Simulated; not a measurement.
# HS2O (doublet): relaxing a cheap start

Where does this start of HS2O (doublet) end when it is relaxed?

Computed with an electronic-structure code, Gaussian basis. Level: UKS PBE0/def2-TZVP.

### Step 1. The system as given

4 atoms, charge 0, spin multiplicity 2.

Atoms are counted from 1 here; the program's logs count them from 0.

Bond lengths: S1–O2 1.589 Å, O2–S3 1.730 Å, S3–H4 1.338 Å. Angles: S1–O2–S3 126.9°, O2–S3–H4 90.1°.

As a file:

```xyz
4
HOS2
S    -1.4989   -0.1161   -0.0013
O    -0.0714    0.5818    0.0037
S     1.4691   -0.2052   -0.0008
H     2.0789    0.9853    0.0071
```

The start was built by rule and, where that kept it together, relaxed with GFN2-xTB. Sticks and bond lists go by distance. 

### Step 2. The run

Input file in.yaml:

```yaml
crystal:
  periodic: [false, false, false]
  atoms:
    - {symbol: S, position_ang: [-1.498875, -0.116072, -0.001262]}
    - {symbol: O, position_ang: [-0.071363, 0.581763, 0.003734]}
    - {symbol: S, position_ang: [1.469136, -0.205180, -0.000823]}
    - {symbol: H, position_ang: [2.078855, 0.985284, 0.007076]}
basis:
  gaussian: {orbitals: def2-TZVP}
magnetization: {spin_polarized: true, initial_magnetization: 1}
hamiltonian: {xc: pbe0}
relax: {f_tol: 0.004, max_steps: 80}
```

On the command line:

```
dft run in.yaml --threads 1 --pin off --events-out ev --progress --plain --max-ram 2176MiB
```

Output:

```text
Functional definition: PBE0
  name "PBE0"
  cite "Adamo & Barone, J. Chem. Phys. 110, 6158 (1999) doi:10.1063/1.478522"
  cite "Perdew, Burke & Ernzerhof, Phys. Rev. Lett. 77, 3865 (1996) doi:10.1103/PhysRevLett.77.3865"
  parent pbe
  parameter a = 0.25
  parameter kappa = 0.804
  parameter beta = 0.06672455060314922
  exchange = (1 - a)*pbe_x(kappa = kappa, mu = beta*pi^2/3) + a*exact_x
  correlation = pbe_c(beta = beta)
737 factors; their error is unknown
mean field evaluation 1: about -23721.7912 eV, gradient 2.0e1 eV
mean field evaluation 2: about -23717.4805 eV, gradient 4.0e1 eV
mean field evaluation 4: about -23723.2392 eV, gradient 1.8e0 eV
mean field evaluation 8: about -23723.2609 eV, gradient 1.0e-1 eV
mean field evaluation 16: about -23723.3155 eV, gradient 3.9e-4 eV
mean field -23723.31546621 eV, -871.8157631425 hartree, gradient 4.1e-5 eV, S^2 0.755581; 1 other end points of the search recorded, 0 dependent functions left out
the calculation of the forces begins
reference -23723.31548715 eV, -871.8157639121 hartree; 21, 20 occupied and 90, 91 virtual orbitals, 737 factors
relax step   1: F+E_penalty+E_count = -23723.31546621 eV  Δ(F+E_penalty+E_count) = +0.000e0 eV  max|allowed force component| = 6.990e-1 eV/Å  Δτ_max = 0.0000 Å  (52 SCF iters, accepted)
these checks for a lower state are left out or cut short: starts, cluster_reference, orbital_swaps, neighbouring_geometries, increment
737 factors; their error is unknown
mean field evaluation 32: about -23723.3608 eV, gradient 3.6e-4 eV
mean field -23723.36082798 eV, -871.8174301567 hartree, gradient 2.6e-5 eV, S^2 0.755445; 0 other end points of the search recorded, 0 dependent functions left out
the calculation of the forces begins
reference -23723.36084880 eV, -871.8174309217 hartree; 21, 20 occupied and 90, 91 virtual orbitals, 737 factors
relax step   2: F+E_penalty+E_count = -23723.36082798 eV  Δ(F+E_penalty+E_count) = -4.536e-2 eV  max|allowed force component| = 5.657e-1 eV/Å  Δτ_max = 0.0366 Å  (43 SCF iters, accepted)
these checks for a lower state are left out or cut short: starts, cluster_reference, orbital_swaps, neighbouring_geometries, increment
737 factors; their error is unknown
mean field -23723.39399605 eV, -871.8186490609 hartree, gradient 1.2e-5 eV, S^2 0.755219; 0 other end points of the search recorded, 0 dependent functions left out
the calculation of the forces begins
reference -23723.39401679 eV, -871.8186498231 hartree; 21, 20 occupied and 90, 91 virtual orbitals, 737 factors
relax step   3: F+E_penalty+E_count = -23723.39399605 eV  Δ(F+E_penalty+E_count) = -3.317e-2 eV  max|allowed force component| = 1.717e-1 eV/Å  Δτ_max = 0.0768 Å  (47 SCF iters, accepted)
these checks for a lower state are left out or cut short: starts, cluster_reference, orbital_swaps, neighbouring_geometries, increment
737 factors; their error is unknown
mean field -23723.39365026 eV, -871.8186363534 hartree, gradient 1.5e-5 eV, S^2 0.755203; 0 other end points of the search recorded, 0 dependent functions left out
the calculation of the forces begins
reference -23723.39367091 eV, -871.8186371120 hartree; 21, 20 occupied and 90, 91 virtual orbitals, 737 factors
relax step   4: F+E_penalty+E_count = -23723.39365026 eV  Δ(F+E_penalty+E_count) = +3.458e-4 eV  max|allowed force component| = 2.191e-1 eV/Å  Δτ_max = 0.0476 Å  (43 SCF iters, rejected (line search))
these checks for a lower state are left out or cut short: starts, cluster_reference, orbital_swaps, neighbouring_geometries, increment
737 factors; their error is unknown
mean field -23723.39785871 eV, -871.8187910111 hartree, gradient 1.1e-5 eV, S^2 0.755227; 0 other end points of the search recorded, 0 dependent functions left out
the calculation of the forces begins
reference -23723.39787942 eV, -871.8187917720 hartree; 21, 20 occupied and 90, 91 virtual orbitals, 737 factors
relax step   5: F+E_penalty+E_count = -23723.39785871 eV  Δ(F+E_penalty+E_count) = -3.863e-3 eV  max|allowed force component| = 1.795e-2 eV/Å  Δτ_max = 0.0238 Å  (40 SCF iters, accepted)
these checks for a lower state are left out or cut short: starts, cluster_reference, orbital_swaps, neighbouring_geometries, increment
737 factors; their error is unknown
mean field evaluation 64: about -23723.3979 eV, gradient 1.1e-4 eV
mean field -23723.39790003 eV, -871.8187925296 hartree, gradient 1.8e-5 eV, S^2 0.755225; 0 other end points of the search recorded, 0 dependent functions left out
the calculation of the forces begins
reference -23723.39792073 eV, -871.8187932903 hartree; 21, 20 occupied and 90, 91 virtual orbitals, 737 factors
relax step   6: F+E_penalty+E_count = -23723.39790003 eV  Δ(F+E_penalty+E_count) = -4.132e-5 eV  max|allowed force component| = 4.288e-3 eV/Å  Δτ_max = 0.0030 Å  (34 SCF iters, accepted)
these checks for a lower state are left out or cut short: starts, cluster_reference, orbital_swaps, neighbouring_geometries, increment
737 factors; their error is unknown
mean field -23723.39790078 eV, -871.8187925569 hartree, gradient 2.4e-5 eV, S^2 0.755226; 0 other end points of the search recorded, 0 dependent functions left out
the calculation of the forces begins
reference -23723.39792148 eV, -871.8187933176 hartree; 21, 20 occupied and 90, 91 virtual orbitals, 737 factors
relax step   7: F+E_penalty+E_count = -23723.39790078 eV  Δ(F+E_penalty+E_count) = -7.431e-7 eV  max|allowed force component| = 4.059e-4 eV/Å  Δτ_max = 0.0002 Å  (31 SCF iters, accepted)
737 factors; their error is unknown
mean field evaluation 96: about -23723.3979 eV, gradient 9.1e-6 eV
mean field -23723.39790078 eV, -871.8187925569 hartree, gradient 2.4e-5 eV, S^2 0.755226; 2 other end points of the search recorded, 0 dependent functions left out
the calculation of the forces begins
reference -23723.39792148 eV, -871.8187933176 hartree; 21, 20 occupied and 90, 91 virtual orbitals, 737 factors
Total energy: -23723.39792148 eV, -871.8187933176 hartree
Atom 0 at    -1.440389    -0.193727    -0.001744 Å, force     0.000406     0.000201     0.000001 eV/Å
Atom 1 at    -0.081800     0.681539     0.004375 Å, force    -0.000225    -0.000286    -0.000002 eV/Å
Atom 2 at     1.378228    -0.181735    -0.000703 Å, force    -0.000206     0.000117     0.000001 eV/Å
Atom 3 at     2.121714     0.939718     0.006796 Å, force     0.000025    -0.000032    -0.000000 eV/Å
Dipole moment:     0.337923     0.055350     0.000473 e Å
```

Run time: 34 s. Hardware: 1 thread of Intel Xeon Platinum 8488C, shared host; peak memory 0.25 GiB.

The steps of the relaxation:

| step | energy from step 1 (eV) | largest force component (eV/Å) |
| --- | --- | --- |
| 1 | 0.0000 | 0.6990 |
| 2 | -0.0454 | 0.5657 |
| 3 | -0.0785 | 0.1717 |
| 4 | -0.0782 | 0.2191 |
| 5 | -0.0824 | 0.0179 |
| 6 | -0.0824 | 0.0043 |
| 7 | -0.0824 | 0.0004 |

Close pairs (by a distance rule), those that changed most:

| bond | before (Å) | after (Å) | change (Å) |
| --- | --- | --- | --- |
| O2–S3 | 1.730 | 1.696 | -0.034 |
| S1–O2 | 1.589 | 1.616 | +0.027 |
| S3–H4 | 1.338 | 1.346 | +0.008 |

Mulliken charges at the end point, from the report:

| atom | value (e) |
| --- | --- |
| S1 | 0.02 |
| O2 | -0.20 |
| S3 | 0.01 |
| H4 | 0.17 |

At the end: Bond lengths: S1–O2 1.616 Å, O2–S3 1.696 Å, S3–H4 1.346 Å. Angles: S1–O2–S3 116.6°, O2–S3–H4 92.9°.

### Step 3. Outcome

| quantity | value |
| --- | --- |
| steps | 7 |
| energy gained | 0.082 eV |
| shift from the start (rms) | 0.090 Å |
| total energy | -23723.3979 eV |
| dipole moment | 1.64 D |
| ⟨S²⟩ | 0.755 |

**Reading.** The bonds of the start are those of the end. O2–S3 went from 1.730 to 1.696 Å. No vibrations were run, so this is a stationary point, not a proven minimum, and this spin need not be the ground state's.
